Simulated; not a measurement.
Task: SnO2 (rutile, P4_2/mnm) is relaxed with the unnamed program at the PBE level (PAW). What lattice parameters of the conventional cell result?

Result: a = 4.828 Å, c = 3.238 Å.

Task: Give the free coordinates with the occupied sites.

Result: In one choice of origin and axes:

| atom | site | symmetry | x | y | z |
|---|---|---|---|---|---|
| Sn | 2a | m.mm | 0.0000 | 0.0000 | 0.0000 |
| O | 4f | m.2m | 0.3066 | 0.3066 | 0.0000 |

Task: Is it a metal or does it have a gap at this level?

Result: A gap of 0.68 eV, direct.

Measured, for comparison: a (Å) 4.737 [room temperature; as given in Zenji Hiroi, Progress in Solid State Chemistry (2015), arXiv:1503.02262] against 4.828; c (Å) 3.186 [room temperature; as given in Zenji Hiroi, Progress in Solid State Chemistry (2015), arXiv:1503.02262] against 3.238. The calculation is for a static lattice.

Symmetry was held in the PBE relaxation. Spin–orbit coupling is left out wherever it is not named.

Potentials: the earlier of the program's two PAW sets.
